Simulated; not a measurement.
# SiO₂ (triplet): PBE, BLYP, r2SCAN, B97M-V, PBE0, B3LYP over vertical spin and charge gaps, def2-QZVPP

Aim: run SiO₂ (triplet) with these functionals over vertical spin and charge gaps, and hold them against the top wave-function level at the same points.

Program: an electronic-structure code, Gaussian basis. Level of theory: def2-QZVPP, all electrons in the functionals. These are calculated values, not measurements.

The runs, in order: PBE, BLYP, r2SCAN, B97M-V, PBE0, B3LYP, at charge 0, triplet; charge 0, singlet; charge 0, quintet; charge 1, doublet; charge 1, quartet.

2 further runs of the same task are left out: 2 set aside as unsound or not needed.

### 1 The system

The geometry is a PBE0/def2-TZVP stationary point (not a proven minimum).

3 atoms, charge 0, spin multiplicity 3.

Atoms are counted from 1 here; the program's logs count them from 0.

Bond lengths: Si1–O2 1.578 Å, Si1–O3 1.578 Å. Angles: O2–Si1–O3 111.8°.

No dispersion term is added; B97M-V holds VV10 nonlocal correlation. B3LYP takes the VWN-RPA correlation.

The geometry shown and the zero of energy belong to the point charge 0, triplet. The yardstick, UCCSD(T), and other wave-function levels (R restricted, U unrestricted, valence and pair active spaces) come from earlier runs.

### 2 PBE, charge 0, triplet

File in.yaml:

```yaml
crystal:
  periodic: [false, false, false]
  atoms:
    - {symbol: Si, position_ang: [0.000000, -0.471221, 0.000000]}
    - {symbol: O, position_ang: [0.000000, 0.413593, -1.306543]}
    - {symbol: O, position_ang: [0.000000, 0.413593, 1.306543]}
basis:
  gaussian: {orbitals: "def2-QZVPP.json"}
magnetization: {spin_polarized: true, initial_magnetization: 2}
hamiltonian: {xc: {name: PBE}}
output: {orbitals: {seedname: orbitals}}
```

On the command line:

```
> dft run in.yaml --threads 1 --pin off --events-out ev --progress --plain --max-ram 2393MiB
```

The log of the run, cut to the lines that bear on the results:

```text
Functional definition: PBE
  name "PBE"
  cite "Perdew, Burke & Ernzerhof, Phys. Rev. Lett. 77, 3865 (1996) doi:10.1103/PhysRevLett.77.3865"
  parent pbe
[...]
709 factors; their error is unknown
[...]
mean field -11964.25708442 eV, -439.6783381877 hartree, gradient 1.9e-5 eV, S^2 2.006473; 4 other end points of the search recorded, 0 dependent functions left out
reference -11964.25711926 eV, -439.6783394681 hartree; 16, 14 occupied and 168, 170 virtual orbitals, 709 factors
Total energy: -11964.25711926 eV, -439.6783394681 hartree
```

Wall time 9 s (1 thread of Arm Neoverse V2, shared host); peak memory 0.31 GiB.

From the report: ⟨S²⟩ of the determinant 2.006 (pure triplet: 2.00).

### 3 PBE, charge 0, singlet

Changes to in.yaml since step 2:

```diff
@@ -8,3 +8,3 @@
   gaussian: {orbitals: "def2-QZVPP.json"}
-magnetization: {spin_polarized: true, initial_magnetization: 2}
+magnetization: {spin_polarized: true, initial_magnetization: 0}
 hamiltonian: {xc: {name: PBE}}
```

The command is unchanged.

The log of the run, cut to the lines that bear on the results:

```text
Functional definition: PBE
  name "PBE"
  cite "Perdew, Burke & Ernzerhof, Phys. Rev. Lett. 77, 3865 (1996) doi:10.1103/PhysRevLett.77.3865"
  parent pbe
[...]
709 factors; their error is unknown
[...]
mean field -11964.52395105 eV, -439.6881453555 hartree, gradient 1.9e-5 eV, S^2 0.398971; 17 other end points of the search recorded, 0 dependent functions left out
reference -11964.52398659 eV, -439.6881466617 hartree; 15, 15 occupied and 169, 169 virtual orbitals, 709 factors
Total energy: -11964.52398659 eV, -439.6881466617 hartree
```

It took 30 s on 1 thread of Arm Neoverse V2, shared host; peak memory 0.36 GiB.

From the report: ⟨S²⟩ of the determinant 0.399 (pure singlet: 0.00).

From charge 0, triplet: -0.267 eV.

### 4 PBE, charge 0, quintet

Changes to in.yaml since step 3:

```diff
@@ -8,3 +8,3 @@
   gaussian: {orbitals: "def2-QZVPP.json"}
-magnetization: {spin_polarized: true, initial_magnetization: 0}
+magnetization: {spin_polarized: true, initial_magnetization: 4}
 hamiltonian: {xc: {name: PBE}}
```

Launched as before.

The log of the run, cut to the lines that bear on the results:

```text
Functional definition: PBE
  name "PBE"
  cite "Perdew, Burke & Ernzerhof, Phys. Rev. Lett. 77, 3865 (1996) doi:10.1103/PhysRevLett.77.3865"
  parent pbe
[...]
709 factors; their error is unknown
[...]
mean field -11959.19040080 eV, -439.4921409991 hartree, gradient 1.4e-5 eV, S^2 6.009385; 13 other end points of the search recorded, 0 dependent functions left out
reference -11959.19044118 eV, -439.4921424829 hartree; 17, 13 occupied and 167, 171 virtual orbitals, 709 factors
Total energy: -11959.19044118 eV, -439.4921424829 hartree
```

It took 26 s on 1 thread of Arm Neoverse V2, shared host; peak memory 0.39 GiB.

From the report: ⟨S²⟩ of the determinant 6.009 (pure quintet: 6.00).

From charge 0, triplet: +5.067 eV.

### 5 PBE, charge 1, doublet

Changes to in.yaml since step 4:

```diff
@@ -8,3 +8,4 @@
   gaussian: {orbitals: "def2-QZVPP.json"}
-magnetization: {spin_polarized: true, initial_magnetization: 4}
+total_charge: 1
+magnetization: {spin_polarized: true, initial_magnetization: 1}
 hamiltonian: {xc: {name: PBE}}
```

Launched as before.

The log of the run, cut to the lines that bear on the results:

```text
Functional definition: PBE
  name "PBE"
  cite "Perdew, Burke & Ernzerhof, Phys. Rev. Lett. 77, 3865 (1996) doi:10.1103/PhysRevLett.77.3865"
  parent pbe
[...]
709 factors; their error is unknown
[...]
mean field -11953.44684071 eV, -439.2810690589 hartree, gradient 1.7e-5 eV, S^2 0.815995; 15 other end points of the search recorded, 0 dependent functions left out
reference -11953.44687140 eV, -439.2810701868 hartree; 15, 14 occupied and 169, 170 virtual orbitals, 709 factors
Total energy: -11953.44687140 eV, -439.2810701868 hartree
```

Wall time 32 s (1 thread of Arm Neoverse V2, shared host); peak memory 0.39 GiB.

From the report: ⟨S²⟩ of the determinant 0.816 (pure doublet: 0.75).

From charge 0, triplet: +10.810 eV.

### 6 PBE, charge 1, quartet

Changes to in.yaml since step 5:

```diff
@@ -9,3 +9,3 @@
 total_charge: 1
-magnetization: {spin_polarized: true, initial_magnetization: 1}
+magnetization: {spin_polarized: true, initial_magnetization: 3}
 hamiltonian: {xc: {name: PBE}}
```

Launched as before.

The log of the run, cut to the lines that bear on the results:

```text
Functional definition: PBE
  name "PBE"
  cite "Perdew, Burke & Ernzerhof, Phys. Rev. Lett. 77, 3865 (1996) doi:10.1103/PhysRevLett.77.3865"
  parent pbe
[...]
709 factors; their error is unknown
[...]
mean field -11952.30634922 eV, -439.2391567696 hartree, gradient 2.0e-5 eV, S^2 3.766156; 11 other end points of the search recorded, 0 dependent functions left out
reference -11952.30638060 eV, -439.2391579229 hartree; 16, 13 occupied and 168, 171 virtual orbitals, 709 factors
Total energy: -11952.30638060 eV, -439.2391579229 hartree
```

Run time: 21 s. Hardware: 1 thread of Arm Neoverse V2, shared host; peak memory 0.35 GiB.

From the report: ⟨S²⟩ of the determinant 3.766 (pure quartet: 3.75).

From charge 0, triplet: +11.951 eV.

### 7 BLYP, charge 0, triplet

Changes to in.yaml since step 6:

```diff
@@ -8,5 +8,3 @@
   gaussian: {orbitals: "def2-QZVPP.json"}
-total_charge: 1
-magnetization: {spin_polarized: true, initial_magnetization: 3}
-hamiltonian: {xc: {name: PBE}}
-output: {orbitals: {seedname: orbitals}}
+magnetization: {spin_polarized: true, initial_magnetization: 2}
+hamiltonian: {xc: {name: BLYP}}
```

The command is unchanged.

The log of the run, cut to the lines that bear on the results:

```text
Functional definition: BLYP
  name "BLYP"
  cite "Becke, Phys. Rev. A 38, 3098 (1988) doi:10.1103/PhysRevA.38.3098"
  cite "Lee, Yang & Parr, Phys. Rev. B 37, 785 (1988) doi:10.1103/PhysRevB.37.785"
[...]
709 factors; their error is unknown
[...]
mean field -11972.37216650 eV, -439.9765619536 hartree, gradient 2.6e-5 eV, S^2 2.006649; 4 other end points of the search recorded, 0 dependent functions left out
reference -11972.37243861 eV, -439.9765719534 hartree; 16, 14 occupied and 168, 170 virtual orbitals, 709 factors
Total energy: -11972.37243861 eV, -439.9765719534 hartree
```

It took 10 s on 1 thread of Arm Neoverse V2, shared host; peak memory 0.31 GiB.

From the report: ⟨S²⟩ of the determinant 2.007 (pure triplet: 2.00).

### 8 BLYP, charge 0, singlet

Changes to in.yaml since step 7:

```diff
@@ -8,3 +8,3 @@
   gaussian: {orbitals: "def2-QZVPP.json"}
-magnetization: {spin_polarized: true, initial_magnetization: 2}
+magnetization: {spin_polarized: true, initial_magnetization: 0}
 hamiltonian: {xc: {name: BLYP}}
```

Same command.

The log of the run, cut to the lines that bear on the results:

```text
Functional definition: BLYP
  name "BLYP"
  cite "Becke, Phys. Rev. A 38, 3098 (1988) doi:10.1103/PhysRevA.38.3098"
  cite "Lee, Yang & Parr, Phys. Rev. B 37, 785 (1988) doi:10.1103/PhysRevB.37.785"
[...]
709 factors; their error is unknown
[...]
mean field -11972.65516954 eV, -439.9869621233 hartree, gradient 1.5e-5 eV, S^2 0.404173; 17 other end points of the search recorded, 0 dependent functions left out
reference -11972.65544092 eV, -439.9869720965 hartree; 15, 15 occupied and 169, 169 virtual orbitals, 709 factors
Total energy: -11972.65544092 eV, -439.9869720965 hartree
```

It took 31 s on 1 thread of Arm Neoverse V2, shared host; peak memory 0.36 GiB.

From the report: ⟨S²⟩ of the determinant 0.404 (pure singlet: 0.00).

From charge 0, triplet: -0.283 eV.

### 9 BLYP, charge 0, quintet

Changes to in.yaml since step 8:

```diff
@@ -8,3 +8,3 @@
   gaussian: {orbitals: "def2-QZVPP.json"}
-magnetization: {spin_polarized: true, initial_magnetization: 0}
+magnetization: {spin_polarized: true, initial_magnetization: 4}
 hamiltonian: {xc: {name: BLYP}}
```

Same command.

The log of the run, cut to the lines that bear on the results:

```text
Functional definition: BLYP
  name "BLYP"
  cite "Becke, Phys. Rev. A 38, 3098 (1988) doi:10.1103/PhysRevA.38.3098"
  cite "Lee, Yang & Parr, Phys. Rev. B 37, 785 (1988) doi:10.1103/PhysRevB.37.785"
[...]
709 factors; their error is unknown
[...]
mean field -11967.18481356 eV, -439.7859302492 hartree, gradient 1.3e-5 eV, S^2 6.010489; 13 other end points of the search recorded, 0 dependent functions left out
reference -11967.18508733 eV, -439.7859403098 hartree; 17, 13 occupied and 167, 171 virtual orbitals, 709 factors
Total energy: -11967.18508733 eV, -439.7859403098 hartree
```

Run time: 27 s. Hardware: 1 thread of Arm Neoverse V2, shared host; peak memory 0.39 GiB.

From the report: ⟨S²⟩ of the determinant 6.010 (pure quintet: 6.00).

From charge 0, triplet: +5.187 eV.

### 10 BLYP, charge 1, doublet

Changes to in.yaml since step 9:

```diff
@@ -8,3 +8,4 @@
   gaussian: {orbitals: "def2-QZVPP.json"}
-magnetization: {spin_polarized: true, initial_magnetization: 4}
+total_charge: 1
+magnetization: {spin_polarized: true, initial_magnetization: 1}
 hamiltonian: {xc: {name: BLYP}}
```

The command is unchanged.

The log of the run, cut to the lines that bear on the results:

```text
Functional definition: BLYP
  name "BLYP"
  cite "Becke, Phys. Rev. A 38, 3098 (1988) doi:10.1103/PhysRevA.38.3098"
  cite "Lee, Yang & Parr, Phys. Rev. B 37, 785 (1988) doi:10.1103/PhysRevB.37.785"
[...]
709 factors; their error is unknown
[...]
mean field -11961.67232497 eV, -439.5833500300 hartree, gradient 2.1e-5 eV, S^2 0.810601; 15 other end points of the search recorded, 0 dependent functions left out
reference -11961.67257336 eV, -439.5833591580 hartree; 15, 14 occupied and 169, 170 virtual orbitals, 709 factors
Total energy: -11961.67257336 eV, -439.5833591580 hartree
```

It took 38 s on 1 thread of Arm Neoverse V2, shared host; peak memory 0.4 GiB.

From the report: ⟨S²⟩ of the determinant 0.811 (pure doublet: 0.75).

From charge 0, triplet: +10.700 eV.

### 11 BLYP, charge 1, quartet

Changes to in.yaml since step 10:

```diff
@@ -9,3 +9,3 @@
 total_charge: 1
-magnetization: {spin_polarized: true, initial_magnetization: 1}
+magnetization: {spin_polarized: true, initial_magnetization: 3}
 hamiltonian: {xc: {name: BLYP}}
```

Same command.

The log of the run, cut to the lines that bear on the results:

```text
Functional definition: BLYP
  name "BLYP"
  cite "Becke, Phys. Rev. A 38, 3098 (1988) doi:10.1103/PhysRevA.38.3098"
  cite "Lee, Yang & Parr, Phys. Rev. B 37, 785 (1988) doi:10.1103/PhysRevB.37.785"
[...]
709 factors; their error is unknown
[...]
mean field -11960.53221450 eV, -439.5414517430 hartree, gradient 2.1e-5 eV, S^2 3.767317; 11 other end points of the search recorded, 0 dependent functions left out
reference -11960.53246062 eV, -439.5414607877 hartree; 16, 13 occupied and 168, 171 virtual orbitals, 709 factors
Total energy: -11960.53246062 eV, -439.5414607877 hartree
```

Wall time 24 s (1 thread of Arm Neoverse V2, shared host); peak memory 0.35 GiB.

From the report: ⟨S²⟩ of the determinant 3.767 (pure quartet: 3.75).

From charge 0, triplet: +11.840 eV.

### 12 r2SCAN, charge 0, triplet

Changes to in.yaml since step 11:

```diff
@@ -8,4 +8,3 @@
   gaussian: {orbitals: "def2-QZVPP.json"}
-total_charge: 1
-magnetization: {spin_polarized: true, initial_magnetization: 3}
-hamiltonian: {xc: {name: BLYP}}
+magnetization: {spin_polarized: true, initial_magnetization: 2}
+hamiltonian: {xc: {name: r2SCAN}}
```

The command is unchanged.

The log of the run, cut to the lines that bear on the results:

```text
Functional definition: r2SCAN
  name "r2SCAN"
  cite "Furness, Kaplan, Ning, Perdew & Sun, J. Phys. Chem. Lett. 11, 8208 (2020) doi:10.1021/acs.jpclett.0c02405"
  cite "Furness, Kaplan, Ning, Perdew & Sun, J. Phys. Chem. Lett. 11, 9248 (2020) doi:10.1021/acs.jpclett.0c03077"
  parent r2scan
[...]
709 factors; their error is unknown
[...]
mean field -11969.57957568 eV, -439.8739361338 hartree, gradient 2.0e-5 eV, S^2 2.015695; 4 other end points of the search recorded, 0 dependent functions left out
reference -11969.57958791 eV, -439.8739365833 hartree; 16, 14 occupied and 168, 170 virtual orbitals, 709 factors
Total energy: -11969.57958791 eV, -439.8739365833 hartree
```

It took 22 s on 1 thread of Arm Neoverse V2, shared host; peak memory 0.36 GiB.

From the report: ⟨S²⟩ of the determinant 2.016 (pure triplet: 2.00).

### 13 r2SCAN, charge 0, singlet

Changes to in.yaml since step 12:

```diff
@@ -8,3 +8,3 @@
   gaussian: {orbitals: "def2-QZVPP.json"}
-magnetization: {spin_polarized: true, initial_magnetization: 2}
+magnetization: {spin_polarized: true, initial_magnetization: 0}
 hamiltonian: {xc: {name: r2SCAN}}
```

The command is unchanged.

The log of the run, cut to the lines that bear on the results:

```text
Functional definition: r2SCAN
  name "r2SCAN"
  cite "Furness, Kaplan, Ning, Perdew & Sun, J. Phys. Chem. Lett. 11, 8208 (2020) doi:10.1021/acs.jpclett.0c02405"
  cite "Furness, Kaplan, Ning, Perdew & Sun, J. Phys. Chem. Lett. 11, 9248 (2020) doi:10.1021/acs.jpclett.0c03077"
  parent r2scan
[...]
709 factors; their error is unknown
[...]
mean field -11969.72360029 eV, -439.8792289407 hartree, gradient 2.8e-5 eV, S^2 0.570884; 18 other end points of the search recorded, 0 dependent functions left out
reference -11969.72361307 eV, -439.8792294103 hartree; 15, 15 occupied and 169, 169 virtual orbitals, 709 factors
Total energy: -11969.72361307 eV, -439.8792294103 hartree
```

Wall time 83 s (1 thread of Arm Neoverse V2, shared host); peak memory 0.46 GiB.

From the report: ⟨S²⟩ of the determinant 0.571 (pure singlet: 0.00). The determinant is far from a pure spin state, so its energy mixes those of several spin states (harmless only where they are near-degenerate, as at dissociation).

From charge 0, triplet: -0.144 eV.

### 14 r2SCAN, charge 0, quintet

Changes to in.yaml since step 13:

```diff
@@ -8,3 +8,3 @@
   gaussian: {orbitals: "def2-QZVPP.json"}
-magnetization: {spin_polarized: true, initial_magnetization: 0}
+magnetization: {spin_polarized: true, initial_magnetization: 4}
 hamiltonian: {xc: {name: r2SCAN}}
```

Launched as before.

The log of the run, cut to the lines that bear on the results:

```text
Functional definition: r2SCAN
  name "r2SCAN"
  cite "Furness, Kaplan, Ning, Perdew & Sun, J. Phys. Chem. Lett. 11, 8208 (2020) doi:10.1021/acs.jpclett.0c02405"
  cite "Furness, Kaplan, Ning, Perdew & Sun, J. Phys. Chem. Lett. 11, 9248 (2020) doi:10.1021/acs.jpclett.0c03077"
  parent r2scan
[...]
709 factors; their error is unknown
[...]
mean field -11964.74972669 eV, -439.6964424572 hartree, gradient 4.0e-7 eV, S^2 6.015012; 15 other end points of the search recorded, 0 dependent functions left out
reference -11964.74974277 eV, -439.6964430482 hartree; 17, 13 occupied and 167, 171 virtual orbitals, 709 factors
Total energy: -11964.74974277 eV, -439.6964430482 hartree
```

It took 4 min on 1 thread of Arm Neoverse V2, shared host; peak memory 0.46 GiB.

From the report: ⟨S²⟩ of the determinant 6.015 (pure quintet: 6.00).

From charge 0, triplet: +4.830 eV.

### 15 r2SCAN, charge 1, doublet

Changes to in.yaml since step 14:

```diff
@@ -8,3 +8,4 @@
   gaussian: {orbitals: "def2-QZVPP.json"}
-magnetization: {spin_polarized: true, initial_magnetization: 4}
+total_charge: 1
+magnetization: {spin_polarized: true, initial_magnetization: 1}
 hamiltonian: {xc: {name: r2SCAN}}
```

Same command.

The log of the run, cut to the lines that bear on the results:

```text
Functional definition: r2SCAN
  name "r2SCAN"
  cite "Furness, Kaplan, Ning, Perdew & Sun, J. Phys. Chem. Lett. 11, 8208 (2020) doi:10.1021/acs.jpclett.0c02405"
  cite "Furness, Kaplan, Ning, Perdew & Sun, J. Phys. Chem. Lett. 11, 9248 (2020) doi:10.1021/acs.jpclett.0c03077"
  parent r2scan
[...]
709 factors; their error is unknown
[...]
mean field -11958.64537081 eV, -439.4721115162 hartree, gradient 1.1e-5 eV, S^2 1.065959; 11 other end points of the search recorded, 0 dependent functions left out
reference -11958.64538106 eV, -439.4721118931 hartree; 15, 14 occupied and 169, 170 virtual orbitals, 709 factors
Total energy: -11958.64538106 eV, -439.4721118931 hartree
```

Run time: 68 s. Hardware: 1 thread of Arm Neoverse V2, shared host; peak memory 0.46 GiB.

From the report: ⟨S²⟩ of the determinant 1.066 (pure doublet: 0.75).

From charge 0, triplet: +10.934 eV.

### 16 r2SCAN, charge 1, quartet

Changes to in.yaml since step 15:

```diff
@@ -9,3 +9,3 @@
 total_charge: 1
-magnetization: {spin_polarized: true, initial_magnetization: 1}
+magnetization: {spin_polarized: true, initial_magnetization: 3}
 hamiltonian: {xc: {name: r2SCAN}}
```

Launched as before.

The log of the run, cut to the lines that bear on the results:

```text
Functional definition: r2SCAN
  name "r2SCAN"
  cite "Furness, Kaplan, Ning, Perdew & Sun, J. Phys. Chem. Lett. 11, 8208 (2020) doi:10.1021/acs.jpclett.0c02405"
  cite "Furness, Kaplan, Ning, Perdew & Sun, J. Phys. Chem. Lett. 11, 9248 (2020) doi:10.1021/acs.jpclett.0c03077"
  parent r2scan
[...]
709 factors; their error is unknown
[...]
mean field -11957.67907557 eV, -439.4366008211 hartree, gradient 1.2e-6 eV, S^2 3.770818; 14 other end points of the search recorded, 0 dependent functions left out
reference -11957.67908640 eV, -439.4366012194 hartree; 16, 13 occupied and 168, 171 virtual orbitals, 709 factors
Total energy: -11957.67908640 eV, -439.4366012194 hartree
```

Run time: 79 s. Hardware: 1 thread of Arm Neoverse V2, shared host; peak memory 0.45 GiB.

From the report: ⟨S²⟩ of the determinant 3.771 (pure quartet: 3.75).

From charge 0, triplet: +11.901 eV.

### 17 B97M-V, charge 0, triplet

Changes to in.yaml since step 16:

```diff
@@ -8,4 +8,3 @@
   gaussian: {orbitals: "def2-QZVPP.json"}
-total_charge: 1
-magnetization: {spin_polarized: true, initial_magnetization: 3}
-hamiltonian: {xc: {name: r2SCAN}}
+magnetization: {spin_polarized: true, initial_magnetization: 2}
+hamiltonian: {xc: {name: B97M-V}}
```

The command is unchanged.

The log of the run, cut to the lines that bear on the results:

```text
Functional definition: B97M-V
  name "B97M-V"
  cite "Mardirossian & Head-Gordon, J. Chem. Phys. 142, 074111 (2015) doi:10.1063/1.4907719"
  cite "Becke, J. Chem. Phys. 107, 8554 (1997) doi:10.1063/1.475007"
  cite "Vydrov & Van Voorhis, J. Chem. Phys. 133, 244103 (2010) doi:10.1063/1.3521275"
  # Of w^i u^j: cxij and so on, Table III.
[...]
  gx(w, u) = cx00 + cx01*u + cx02*u^2 + (cx10 + cx11*u)*w
[...]
  gos(w, u) = cos00 + cos01*u + cos03*u^3 + cos10*w + cos32*w^3*u^2
[...]
      + integral(e_c_pw_mod_opposite_spin*gos(b97_w_opposite, b97_u_opposite)) + vv10(b, c)
709 factors; their error is unknown
[...]
mean field -11968.73046897 eV, -439.8427320376 hartree, gradient 3.1e-6 eV, S^2 2.013271; 4 other end points of the search recorded, 0 dependent functions left out
reference -11968.73051739 eV, -439.8427338171 hartree; 16, 14 occupied and 168, 170 virtual orbitals, 709 factors
Total energy: -11968.73051739 eV, -439.8427338171 hartree
```

Wall time 30 s (1 thread of Arm Neoverse V2, shared host); peak memory 0.41 GiB.

From the report: ⟨S²⟩ of the determinant 2.013 (pure triplet: 2.00).

### 18 B97M-V, charge 0, singlet

Changes to in.yaml since step 17:

```diff
@@ -8,3 +8,3 @@
   gaussian: {orbitals: "def2-QZVPP.json"}
-magnetization: {spin_polarized: true, initial_magnetization: 2}
+magnetization: {spin_polarized: true, initial_magnetization: 0}
 hamiltonian: {xc: {name: B97M-V}}
```

Same command.

The log of the run, cut to the lines that bear on the results:

```text
Functional definition: B97M-V
  name "B97M-V"
  cite "Mardirossian & Head-Gordon, J. Chem. Phys. 142, 074111 (2015) doi:10.1063/1.4907719"
  cite "Becke, J. Chem. Phys. 107, 8554 (1997) doi:10.1063/1.475007"
  cite "Vydrov & Van Voorhis, J. Chem. Phys. 133, 244103 (2010) doi:10.1063/1.3521275"
  # Of w^i u^j: cxij and so on, Table III.
[...]
  gx(w, u) = cx00 + cx01*u + cx02*u^2 + (cx10 + cx11*u)*w
[...]
  gos(w, u) = cos00 + cos01*u + cos03*u^3 + cos10*w + cos32*w^3*u^2
[...]
      + integral(e_c_pw_mod_opposite_spin*gos(b97_w_opposite, b97_u_opposite)) + vv10(b, c)
709 factors; their error is unknown
[...]
mean field -11968.91298993 eV, -439.8494395593 hartree, gradient 3.5e-5 eV, S^2 0.565787; 18 other end points of the search recorded, 0 dependent functions left out
reference -11968.91304080 eV, -439.8494414287 hartree; 15, 15 occupied and 169, 169 virtual orbitals, 709 factors
Total energy: -11968.91304080 eV, -439.8494414287 hartree
```

Wall time 2.1 min (1 thread of Arm Neoverse V2, shared host); peak memory 0.53 GiB.

From the report: ⟨S²⟩ of the determinant 0.566 (pure singlet: 0.00). The determinant is far from a pure spin state, so its energy mixes those of several spin states (harmless only where they are near-degenerate, as at dissociation).

From charge 0, triplet: -0.183 eV.

(Continued in part 2 of 2.)
